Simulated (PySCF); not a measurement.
# CHNO: core binding energies at several levels of theory, part 3 of 3

PySCF 2.14.0. Atoms count from 0. The steps go on from the part before.

### Step 13. Core-electron binding energies: SCAN, X2C

What the job is given:

```
{"job": {"kind": "xps", "basis": "def2-TZVP"}, "charge": 0, "multiplicity": 1}
N     -0.778506     0.145738     0.408509
C      0.409254    -0.020781     0.570903
O      1.536055    -0.112979     0.851197
H     -1.347643    -0.139661    -0.373683
```

Method: delta-SCF UKS SCAN, def2-TZVP on the ionised atom, pcseg-1 elsewhere, spin-free X2C.

Output:

```text
ground state, core basis on atom 0 (N), 64 functions
  cycle   1  E = -168.62950723  |g| = 6.38e-01
  cycle   2  E = -168.32463969  |g| = 1.42e+00
  cycle   3  E = -168.68009018  |g| = 3.53e-01
  cycle   4  E = -168.70588545  |g| = 8.73e-02
  cycle   5  E = -168.70757179  |g| = 1.97e-02
  cycle   6  E = -168.70767278  |g| = 3.81e-03
  cycle   7  E = -168.70767587  |g| = 2.34e-04
  E(ground) = -168.71414466 Eh
hole in N 1s of atom 0
  cycle   1  E = -153.09377203  |g| = 1.80e+00
  cycle   2  E = -152.07674666  |g| = 2.12e+00
  cycle   3  E = -153.25004303  |g| = 1.10e+00
  cycle   4  E = -153.69210273  |g| = 4.04e-01
  cycle   5  E = -153.74520369  |g| = 1.27e-01
  cycle   6  E = -153.75124962  |g| = 2.52e-02
  cycle   7  E = -153.75152479  |g| = 6.65e-03
  cycle   8  E = -153.75154877  |g| = 1.27e-03
  cycle   9  E = -153.75155006  |g| = 4.73e-04
  E(ion) = -153.75756377 Eh   <S^2> = 0.7669   hole on atom = 1.000   binding energy = 406.989 eV
ground state, core basis on atom 1 (C), 64 functions
  cycle   1  E = -168.70060966  |g| = 1.92e-02
  cycle   2  E = -168.70045895  |g| = 3.11e-02
  cycle   3  E = -168.70065071  |g| = 1.14e-02
  cycle   4  E = -168.70067506  |g| = 4.84e-03
  cycle   5  E = -168.70067944  |g| = 1.07e-03
  cycle   6  E = -168.70068001  |g| = 1.72e-04
  E(ground) = -168.71003522 Eh
hole in C 1s of atom 1
  cycle   1  E = -157.31841425  |g| = 1.46e+00
  cycle   2  E = -156.36293448  |g| = 1.91e+00
  cycle   3  E = -157.44367280  |g| = 8.88e-01
  cycle   4  E = -157.48733192  |g| = 8.52e-01
  cycle   5  E = -157.80614903  |g| = 1.68e-01
  cycle   6  E = -157.81705258  |g| = 3.25e-02
  cycle   7  E = -157.81756394  |g| = 5.59e-03
  cycle   8  E = -157.81760973  |g| = 3.42e-03
  cycle   9  E = -157.81763630  |g| = 1.96e-03
  cycle  10  E = -157.81765142  |g| = 1.07e-03
  cycle  11  E = -157.81765420  |g| = 5.17e-04
  cycle  12  E = -157.81765444  |g| = 1.93e-04
  E(ion) = -157.82588218 Eh   <S^2> = 0.7856   hole on atom = 1.000   binding energy = 296.173 eV
ground state, core basis on atom 2 (O), 64 functions
  cycle   1  E = -168.72035691  |g| = 6.11e-02
  cycle   2  E = -168.71522689  |g| = 1.66e-01
  cycle   3  E = -168.72096803  |g| = 1.43e-02
  cycle   4  E = -168.72100508  |g| = 5.63e-03
  cycle   5  E = -168.72101320  |g| = 1.15e-03
  cycle   6  E = -168.72101238  |g| = 1.79e-04
  E(ground) = -168.72573566 Eh
hole in O 1s of atom 2
  cycle   1  E = -148.06541206  |g| = 2.13e+00
  cycle   2  E = -147.05734918  |g| = 2.22e+00
  cycle   3  E = -148.20790307  |g| = 1.15e+00
  cycle   4  E = -148.74169941  |g| = 4.83e-01
  cycle   5  E = -148.83844298  |g| = 1.36e-01
  cycle   6  E = -148.84496785  |g| = 3.59e-02
  cycle   7  E = -148.84558163  |g| = 7.11e-03
  cycle   8  E = -148.84561231  |g| = 1.62e-03
  cycle   9  E = -148.84561770  |g| = 1.03e-03
  cycle  10  E = -148.84562174  |g| = 6.21e-04
  cycle  11  E = -148.84562338  |g| = 2.81e-04
  E(ion) = -148.85341469 Eh   <S^2> = 0.7665   hole on atom = 1.000   binding energy = 540.753 eV
```

Wall time 3 s (1 thread of Arm Neoverse V2, shared host); peak memory 0.32 GiB.

Binding energies by hole, beside the orbital energy of the ground state; the difference holds orbital relaxation and, for a density functional, its self-interaction error:

```csv
hole,stands for,environment,ΔSCF (eV),−ε (eV),⟨S²⟩,measured (eV)
N1s on N0,N0,heterocumulene nitrogen,406.99,386.7,0.767,406.44
C1s on C1,C1,central carbon of a heterocumulene,296.17,277.3,0.786,295.89
O1s on O2,O2,carbonyl oxygen,540.75,518.0,0.767,540.16
```

Measured: gas; Reference energies for non-relativistic core ionization potentials, arXiv:2604.05920.

### Step 14. Core holes by ΔSCF: SCAN, X2C

What the job is given:

```
{"job": {"kind": "xps", "basis": "unc-def2-TZVP"}, "charge": 0, "multiplicity": 1}
N     -0.778506     0.145738     0.408509
C      0.409254    -0.020781     0.570903
O      1.536055    -0.112979     0.851197
H     -1.347643    -0.139661    -0.373683
```

With the program's defaults for keys left out, this is: delta-SCF UKS SCAN, unc-def2-TZVP on the ionised atom, pcseg-1 elsewhere, spin-free X2C.

Output:

```text
ground state, core basis on atom 0 (N), 79 functions
  cycle   1  E = -168.63333547  |g| = 6.41e-01
  cycle   2  E = -168.32932084  |g| = 1.42e+00
  cycle   3  E = -168.68409100  |g| = 3.54e-01
  cycle   4  E = -168.70979627  |g| = 9.11e-02
  cycle   5  E = -168.71158789  |g| = 2.13e-02
  cycle   6  E = -168.71170181  |g| = 4.35e-03
  cycle   7  E = -168.71170502  |g| = 2.82e-04
  E(ground) = -168.71787572 Eh
hole in N 1s of atom 0
  cycle   1  E = -153.09501998  |g| = 1.86e+00
  cycle   2  E = -152.03223537  |g| = 2.30e+00
  cycle   3  E = -153.31954158  |g| = 1.05e+00
  cycle   4  E = -153.68659864  |g| = 4.92e-01
  cycle   5  E = -153.76989762  |g| = 1.16e-01
  cycle   6  E = -153.77443312  |g| = 3.23e-02
  cycle   7  E = -153.77488971  |g| = 7.13e-03
  cycle   8  E = -153.77491540  |g| = 1.28e-03
  cycle   9  E = -153.77491732  |g| = 4.86e-04
  E(ion) = -153.78064893 Eh   <S^2> = 0.7677   hole on atom = 1.000   binding energy = 406.463 eV
ground state, core basis on atom 1 (C), 79 functions
  cycle   1  E = -168.70317502  |g| = 1.11e-01
  cycle   2  E = -168.70312630  |g| = 2.11e-02
  cycle   3  E = -168.70274070  |g| = 4.58e-02
  cycle   4  E = -168.70320825  |g| = 9.51e-03
  cycle   5  E = -168.70322485  |g| = 1.87e-03
  cycle   6  E = -168.70322578  |g| = 2.06e-04
  E(ground) = -168.71224169 Eh
hole in C 1s of atom 1
  cycle   1  E = -157.31738022  |g| = 1.49e+00
  cycle   2  E = -156.29048000  |g| = 2.07e+00
  cycle   3  E = -157.47886854  |g| = 8.72e-01
  cycle   4  E = -157.43710383  |g| = 9.29e-01
  cycle   5  E = -157.82174951  |g| = 1.74e-01
  cycle   6  E = -157.83272630  |g| = 4.00e-02
  cycle   7  E = -157.83341000  |g| = 5.81e-03
  cycle   8  E = -157.83346081  |g| = 3.84e-03
  cycle   9  E = -157.83349046  |g| = 2.30e-03
  cycle  10  E = -157.83350873  |g| = 1.30e-03
  cycle  11  E = -157.83351148  |g| = 6.06e-04
  cycle  12  E = -157.83351280  |g| = 2.29e-04
  E(ion) = -157.84162798 Eh   <S^2> = 0.7906   hole on atom = 1.000   binding energy = 295.804 eV
ground state, core basis on atom 2 (O), 79 functions
  cycle   1  E = -168.72595047  |g| = 1.93e-01
  cycle   2  E = -168.72104929  |g| = 1.63e-01
  cycle   3  E = -168.71721907  |g| = 2.11e-01
  cycle   4  E = -168.72656246  |g| = 2.37e-03
  cycle   5  E = -168.72656361  |g| = 8.74e-04
  cycle   6  E = -168.72656329  |g| = 7.22e-04
  cycle   7  E = -168.72656242  |g| = 2.13e-04
  E(ground) = -168.73101434 Eh
hole in O 1s of atom 2
  cycle   1  E = -148.06836368  |g| = 2.22e+00
  cycle   2  E = -147.02010231  |g| = 2.44e+00
  cycle   3  E = -148.29589232  |g| = 1.10e+00
  cycle   4  E = -148.70799419  |g| = 6.04e-01
  cycle   5  E = -148.86751076  |g| = 1.22e-01
  cycle   6  E = -148.87268330  |g| = 4.29e-02
  cycle   7  E = -148.87351472  |g| = 7.87e-03
  cycle   8  E = -148.87354983  |g| = 1.70e-03
  cycle   9  E = -148.87355541  |g| = 9.79e-04
  cycle  10  E = -148.87355856  |g| = 5.72e-04
  cycle  11  E = -148.87356003  |g| = 2.87e-04
  E(ion) = -148.88077688 Eh   <S^2> = 0.7669   hole on atom = 1.000   binding energy = 540.152 eV
```

Run time: 3.5 s. Hardware: 1 thread of Arm Neoverse V2, shared host; peak memory 0.32 GiB.

The holes in one table. −ε is the ground-state orbital energy:

```
     hole  stands for                         environment  ΔSCF (eV)  −ε (eV)   ⟨S²⟩  measured (eV)
N1s on N0          N0             heterocumulene nitrogen     406.46    386.8  0.768         406.44
C1s on C1          C1  central carbon of a heterocumulene     295.80    277.4  0.791         295.89
O1s on O2          O2                     carbonyl oxygen     540.15    518.1  0.767         540.16
```

Measured: gas; Reference energies for non-relativistic core ionization potentials, arXiv:2604.05920.

### Step 15. Core-electron binding energies: SCAN, non-relativistic

What the job is given:

```
{"job": {"kind": "xps", "x2c": false}, "charge": 0, "multiplicity": 1}
N     -0.778506     0.145738     0.408509
C      0.409254    -0.020781     0.570903
O      1.536055    -0.112979     0.851197
H     -1.347643    -0.139661    -0.373683
```

Level: delta-SCF UKS SCAN, pcX-2 on the ionised atom, pcseg-1 elsewhere, non-relativistic.

Output:

```text
ground state, core basis on atom 0 (N), 78 functions
  cycle   1  E = -168.53772612  |g| = 6.39e-01
  cycle   2  E = -168.23419841  |g| = 1.41e+00
  cycle   3  E = -168.58745827  |g| = 3.55e-01
  cycle   4  E = -168.61342582  |g| = 9.05e-02
  cycle   5  E = -168.61518012  |g| = 2.18e-02
  cycle   6  E = -168.61529969  |g| = 4.49e-03
  cycle   7  E = -168.61530296  |g| = 3.02e-04
  E(ground) = -168.62129921 Eh
hole in N 1s of atom 0
  cycle   1  E = -153.00728649  |g| = 1.85e+00
  cycle   2  E = -151.94960588  |g| = 2.30e+00
  cycle   3  E = -153.23586769  |g| = 1.05e+00
  cycle   4  E = -153.59687878  |g| = 4.95e-01
  cycle   5  E = -153.68217870  |g| = 1.11e-01
  cycle   6  E = -153.68638727  |g| = 3.06e-02
  cycle   7  E = -153.68679763  |g| = 7.08e-03
  cycle   8  E = -153.68682281  |g| = 1.21e-03
  cycle   9  E = -153.68682415  |g| = 4.56e-04
  E(ion) = -153.69266485 Eh   <S^2> = 0.7674   hole on atom = 1.000   binding energy = 406.229 eV
ground state, core basis on atom 1 (C), 78 functions
  cycle   1  E = -168.60884566  |g| = 4.02e-02
  cycle   2  E = -168.60883139  |g| = 1.85e-02
  cycle   3  E = -168.60881911  |g| = 2.00e-02
  cycle   4  E = -168.60889547  |g| = 3.71e-03
  cycle   5  E = -168.60889833  |g| = 1.47e-03
  cycle   6  E = -168.60889878  |g| = 2.80e-04
  E(ground) = -168.61779893 Eh
hole in C 1s of atom 1
  cycle   1  E = -157.22789646  |g| = 1.49e+00
  cycle   2  E = -156.20062359  |g| = 2.07e+00
  cycle   3  E = -157.38869560  |g| = 8.70e-01
  cycle   4  E = -157.34302423  |g| = 9.34e-01
  cycle   5  E = -157.73289224  |g| = 1.66e-01
  cycle   6  E = -157.74277204  |g| = 4.00e-02
  cycle   7  E = -157.74345422  |g| = 5.79e-03
  cycle   8  E = -157.74350481  |g| = 3.83e-03
  cycle   9  E = -157.74353438  |g| = 2.28e-03
  cycle  10  E = -157.74355300  |g| = 1.28e-03
  cycle  11  E = -157.74355579  |g| = 6.02e-04
  cycle  12  E = -157.74355718  |g| = 2.31e-04
  E(ion) = -157.75168017 Eh   <S^2> = 0.7906   hole on atom = 1.000   binding energy = 295.682 eV
ground state, core basis on atom 2 (O), 78 functions
  cycle   1  E = -168.62909826  |g| = 7.21e-02
  cycle   2  E = -168.62446159  |g| = 1.59e-01
  cycle   3  E = -168.62950977  |g| = 2.70e-02
  cycle   4  E = -168.62965854  |g| = 3.54e-03
  cycle   5  E = -168.62966072  |g| = 1.54e-03
  cycle   6  E = -168.62966087  |g| = 1.76e-04
  E(ground) = -168.63408387 Eh
hole in O 1s of atom 2
  cycle   1  E = -147.98713947  |g| = 2.22e+00
  cycle   2  E = -146.94387824  |g| = 2.43e+00
  cycle   3  E = -148.21698519  |g| = 1.10e+00
  cycle   4  E = -148.62675782  |g| = 6.02e-01
  cycle   5  E = -148.78600958  |g| = 1.18e-01
  cycle   6  E = -148.79086678  |g| = 4.14e-02
  cycle   7  E = -148.79164372  |g| = 7.78e-03
  cycle   8  E = -148.79167762  |g| = 1.71e-03
  cycle   9  E = -148.79168358  |g| = 9.68e-04
  cycle  10  E = -148.79168624  |g| = 5.64e-04
  cycle  11  E = -148.79168806  |g| = 2.82e-04
  E(ion) = -148.79892247 Eh   <S^2> = 0.7667   hole on atom = 1.000   binding energy = 539.742 eV
```

Run time: 3.3 s. Hardware: 1 thread of Arm Neoverse V2, shared host; peak memory 0.32 GiB.

Binding energies by hole, beside the orbital energy of the ground state; the difference holds orbital relaxation and, for a density functional, its self-interaction error:

```
     hole  stands for                         environment  ΔSCF (eV)  −ε (eV)   ⟨S²⟩  measured (eV)
N1s on N0          N0             heterocumulene nitrogen     406.23    386.6  0.767         406.44
C1s on C1          C1  central carbon of a heterocumulene     295.68    277.4  0.791         295.89
O1s on O2          O2                     carbonyl oxygen     539.74    517.7  0.767         540.16
```

Measured: gas; Reference energies for non-relativistic core ionization potentials, arXiv:2604.05920.

### Step 16. Summary of results

The summary covers parts 1 to 3.

| quantity | value |
| --- | --- |
| point group | Cs |
| rotational constants (main isotopes) | 955.81, 11.07, 10.94 GHz |
| N1s binding energies, SCAN/pcX-2 | N0 406.44 eV |
| C1s binding energies, SCAN/pcX-2 | C1 295.78 eV |
| O1s binding energies, SCAN/pcX-2 | O2 540.13 eV |
| N1s binding energies, r2SCAN/pcX-2 | N0 406.43 eV |
| C1s binding energies, r2SCAN/pcX-2 | C1 295.69 eV |
| O1s binding energies, r2SCAN/pcX-2 | O2 540.12 eV |
| N1s binding energies, B3LYP/pcX-2 | N0 406.42 eV |
| C1s binding energies, B3LYP/pcX-2 | C1 296.03 eV |
| O1s binding energies, B3LYP/pcX-2 | O2 539.96 eV |
| N1s binding energies, PBE0/pcX-2 | N0 405.90 eV |
| C1s binding energies, PBE0/pcX-2 | C1 295.44 eV |
| O1s binding energies, PBE0/pcX-2 | O2 539.44 eV |
| N1s binding energies, PBE/pcX-2 | N0 405.53 eV |
| C1s binding energies, PBE/pcX-2 | C1 294.55 eV |
| O1s binding energies, PBE/pcX-2 | O2 539.12 eV |
| N1s binding energies, TPSS/pcX-2 | N0 406.31 eV |
| C1s binding energies, TPSS/pcX-2 | C1 295.36 eV |
| O1s binding energies, TPSS/pcX-2 | O2 539.99 eV |
| N1s binding energies, CAM-B3LYP/pcX-2 | N0 406.40 eV |
| C1s binding energies, CAM-B3LYP/pcX-2 | C1 296.18 eV |
| O1s binding energies, CAM-B3LYP/pcX-2 | O2 540.03 eV |
| N1s binding energies, SCAN/pcX-1 | N0 406.50 eV |
| C1s binding energies, SCAN/pcX-1 | C1 295.91 eV |
| O1s binding energies, SCAN/pcX-1 | O2 540.24 eV |
| N1s binding energies, SCAN/cc-pCVTZ | N0 406.52 eV |
| C1s binding energies, SCAN/cc-pCVTZ | C1 295.82 eV |
| O1s binding energies, SCAN/cc-pCVTZ | O2 540.23 eV |
| N1s binding energies, SCAN/def2-TZVP | N0 406.99 eV |
| C1s binding energies, SCAN/def2-TZVP | C1 296.17 eV |
| O1s binding energies, SCAN/def2-TZVP | O2 540.75 eV |
| N1s binding energies, SCAN/unc-def2-TZVP | N0 406.46 eV |
| C1s binding energies, SCAN/unc-def2-TZVP | C1 295.80 eV |
| O1s binding energies, SCAN/unc-def2-TZVP | O2 540.15 eV |
| N1s binding energies, SCAN/pcX-2, non-relativistic | N0 406.23 eV |
| C1s binding energies, SCAN/pcX-2, non-relativistic | C1 295.68 eV |
| O1s binding energies, SCAN/pcX-2, non-relativistic | O2 539.74 eV |
| property runs in this session | 13, of which 1 failed and 0 gave unsound results |

**Reading.** Single values in the summary come from the first run of each kind that ended normally (SCAN/pcX-2), which need not be the best level. The optimisation took 6 steps and gained 0.192 eV; among the close pairs (by a distance rule), N0–C1 changed most, from 1.161 to 1.210 Å. At r2SCAN/pcX-2, against 3 measured binding energies, the mean signed error is -0.09 eV. At PBE0/pcX-2, against 3 measured binding energies, the mean signed error is -0.57 eV. At PBE/pcX-2, against 3 measured binding energies, the mean signed error is -1.10 eV. At TPSS/pcX-2, against 3 measured binding energies, the mean signed error is -0.28 eV. At SCAN/pcX-1, against 3 measured binding energies, the mean signed error is +0.05 eV. At SCAN/cc-pCVTZ, against 3 measured binding energies, the mean signed error is +0.03 eV. At SCAN/def2-TZVP, against 3 measured binding energies, the mean signed error is +0.48 eV. At SCAN/pcX-2, non-relativistic, against 3 measured binding energies, the mean signed error is -0.28 eV.
